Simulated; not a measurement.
## Structure relaxation of LiRh3

Level of theory: DFT r2SCAN, scalar-relativistic, plane waves, PAW. Cutoff 500 eV, Γ-centred k mesh, Gaussian smearing, no spin polarisation in the final step.

The start is a database structure of LiRh3, space group I4/mmm (No. 139).

```xyz
4
Lattice="-1.8887 1.8887 3.8392 1.8887 -1.8887 3.8392 1.8887 1.8887 -3.8392" Properties=species:S:1:pos:R:3 pbc="T T T"
Li    0.0000    0.0000    0.0000
Rh    0.0000    1.8887    1.9196
Rh    1.8887    0.0000    1.9196
Rh    0.0000    0.0000    3.8392
```

Steps on the 6×6×6 mesh (4 atoms). 4 of 5 steps are shown, and the free energy counts from the last. Trial steps that were taken back and renewals of the plane-wave basis can be among the rows.

```tsv
step	ΔF (meV/atom)	V (Å³/atom)	P (GPa)
1	15.7	13.69	-7.93
2	8.7	12.67	7.01
3	0.0	13.13	-0.57
5	0.0	13.09	-0.01
```

A final relaxation ran on a 18×18×18 mesh. The relaxed crystal, I4/mmm (No. 139):

```cif
data_structure
_symmetry_space_group_name_H-M 'I4/mmm'
_symmetry_Int_Tables_number 139
_cell_length_a 3.7165
_cell_length_b 3.7165
_cell_length_c 7.5825
_cell_angle_alpha 90.000
_cell_angle_beta 90.000
_cell_angle_gamma 90.000
_cell_volume 104.73
loop_
_atom_site_label
_atom_site_type_symbol
_atom_site_symmetry_multiplicity
_atom_site_Wyckoff_symbol
_atom_site_fract_x
_atom_site_fract_y
_atom_site_fract_z
_atom_site_occupancy
Li1 Li 2 a 0.00000 0.00000 0.00000 1
Rh1 Rh 4 d 0.00000 0.50000 0.25000 1
Rh2 Rh 2 b 0.50000 0.50000 0.00000 1
```

```yaml
Volume_per_atom: 13.09 Å³
Density: 10.01 g/cm³
Energy_over_the_elements: -0.07 eV/atom
Gap_on_the_18×18×18_mesh: 0 eV (a metal)
```

The zero of energy is the elements' standard structures at the same level; no fitted shifts are applied.

The final run used a 18×18×18 mesh on its 4-atom cell and 0.10 eV smearing. The k mesh leaves about 4 meV/atom of noise in metals.

A structure relaxed within its symmetry needn't be a true minimum.

Cost: 3 runs of about 6.6 core-minutes in all, on Arm Neoverse V2 (shared hosts).